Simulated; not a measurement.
# SiS (singlet): trial inputs and their diagnosis at distance Si1–S2 = 1.930 Å

3 inputs are run for SiS (singlet) as typed; the log has to tell whether the result can be used and what must change.

Method: the settings change from run to run; program: unnamed code, Gaussian basis.

19 further runs of the same task are left out: 2 for a known fault of the program, 14 that didn't finish, 3 set aside as unsound or not needed.

## (1) The geometry

The geometry derives from a PBE0/def2-TZVP stationary point (not a proven minimum). One bond is set to the value named and the two fragments are kept rigid.

2 atoms, charge 0, spin multiplicity 1.

Atoms are counted from 1 here; the program's logs count them from 0.

Bond lengths: Si1–S2 1.930 Å.

## (2) Attempt 1

Contents of in.yaml:

```yaml
crystal:
  periodic: [false, false, false]
  atoms:
    - {symbol: Si, position_ang: [0.000000, 0.000000, 0.000000]}
    - {symbol: S, position_ang: [0.000000, 0.000000, 1.930000]}
basis:
  gaussian: {orbitals: cc-pVDZ}
correlation: {active_space: {window: {electrons: 2, orbitals: 2}, places: [1, 2]}}
```

The run is started by

```bash
> dft run in.yaml --threads 1 --pin off --events-out ev --progress --plain --max-ram 2393MiB
```

Standard output:

```text
Error: invalid value for `correlation.active_space`: name one of window, places and ras
```

Wall time 0.03 s (1 thread of Arm Neoverse V1, shared host).

**Diagnosis.** The run was refused. The active space is defined twice. To mend it, keep one definition.

## (3) Attempt 2

Contents of in.yaml:

```yaml
crystal:
  periodic: [false, false, false]
  atoms:
    - {symbol: Si, position_ang: [0.000000, 0.000000, 0.000000]}
    - {symbol: S, position_ang: [0.000000, 0.000000, 1.930000]}
basis:
  gaussian: {orbitals: cc-pVDZ}
correlation: {method: fic_mrcisd_q, electrons: outside_noble_gas, active_space: {window: {electrons: 2, orbitals: 2}, states: [{multiplicity: 1, irrep: 12, weights: [1]}]}}
accuracy: high
```

Same command.

Standard output:

```text
Functional definition: HF
  name "HF"
  cite "Fock, Z. Phys. 61, 126 (1930) doi:10.1007/BF01340294"
  parent pbe
  exchange = exact_x
  correlation = 0
698 factors; integrals over basis functions are off by at most 4.0e-9 eV
mean field evaluation 1: about -18678.8868 eV, gradient 1.7e1 eV
mean field evaluation 2: about -18678.8973 eV, gradient 1.7e1 eV
mean field evaluation 4: about -18680.0833 eV, gradient 1.2e0 eV
mean field evaluation 8: about -18680.0937 eV, gradient 6.7e-4 eV
mean field -18680.09368173 eV, -686.4807809812 hartree, gradient 6.0e-8 eV, S^2 0.000000; 0 other end points of the search recorded, 0 dependent functions left out
reference -18680.09368173 eV, -686.4807809812 hartree; 15, 15 occupied and 21, 21 virtual orbitals, 698 factors
Error: the irrep 12 is not accepted for these orbitals, which take A1, B1, B2, A2, or 1 to 4
```

Run time: 0.51 s. Hardware: 1 thread of Arm Neoverse V1, shared host.

Diagnosis: The run stopped with an error. The symmetry label isn't in the molecule's group. Cure: name an irrep that the log lists.

## (4) Attempt 3

Contents of in.yaml:

```yaml
crystal:
  periodic: [false, false, false]
  atoms:
    - {symbol: Si, position_ang: [0.300000, 0.300000, 1.930000]}
    - {symbol: S, position_ang: [0.000000, 0.000000, 1.930000]}
basis:
  gaussian: {orbitals: cc-pVDZ}
magnetization: {spin_polarized: true, initial_magnetization: 0}
correlation: {method: ccsdt_q, electrons: outside_noble_gas}
accuracy: high
output: {forces: true}
```

The command is unchanged.

Standard output (excerpt; [...] marks lines left out):

```text
Functional definition: HF
  name "HF"
  cite "Fock, Z. Phys. 61, 126 (1930) doi:10.1007/BF01340294"
  parent pbe
[...]
650 factors; integrals over basis functions are off by at most 2.7e-9 eV
[...]
mean field -17612.35623086 eV, -647.2421534002 hartree, gradient 1.7e-8 eV, S^2 0.000000; 0 other end points of the search recorded, 0 dependent functions left out
10 core orbitals not correlated: weight in the atoms' cores, before any rotation towards them, 0.760 or more for the frozen orbitals, at most 0.234 for the correlated occupied ones
reference -17612.35623086 eV, -647.2421534002 hartree; 5, 5 occupied and 21, 21 virtual orbitals, 650 factors
second order -3.88605743 eV of doubles, -0.00000000 eV of singles
cycle   1  -4.26197057 eV  change   -3.8e-1 eV  update   5.4e-2
[...]
cycle  19  -4.48511255 eV  change  -5.1e-10 eV  update  4.3e-10
perturbative correction -0.00472746 eV, -0.0001737309 hartree
[...]
Total energy: -17616.84607086 eV, -647.4071519770 hartree
Atom 0 at     0.300000     0.300000     1.930000 Å, force  5099.487506  5099.487506     0.000000 eV/Å
Atom 1 at     0.000000     0.000000     1.930000 Å, force -5099.487506 -5099.487506    -0.000000 eV/Å
Dipole moment:    -0.130487    -0.130487     0.000000 e Å
```

Wall time 52 s (1 thread of Arm Neoverse V1, shared host); peak memory 0.86 GiB.

Diagnosis: The run converged, which proves nothing about the input. One atom lies on top of another. The shortest distance is 0.42 Å, against 1.93 Å in the geometry of step 1. Its energy belongs to another geometry. Cure: restore its position.

## (5) How the runs ended

```csv
attempt,level,ended,cause,time
1,"CASSCF(2,2)/cc-pVDZ",refused,the active space is defined twice,0.03 s
2,"MRCISD+Q(2,2)/cc-pVDZ",stopped by an error,the symmetry label isn't in the molecule's group,0.51 s
3,CCSDT(Q) on UHF/cc-pVDZ,converged,one atom lies on top of another,52 s
```

1 refused, 1 stopped by an error, 1 converged. The input that converges on a wrong geometry or spin is the dangerous one: no error points at it, so geometry and ⟨S²⟩ have to be checked.
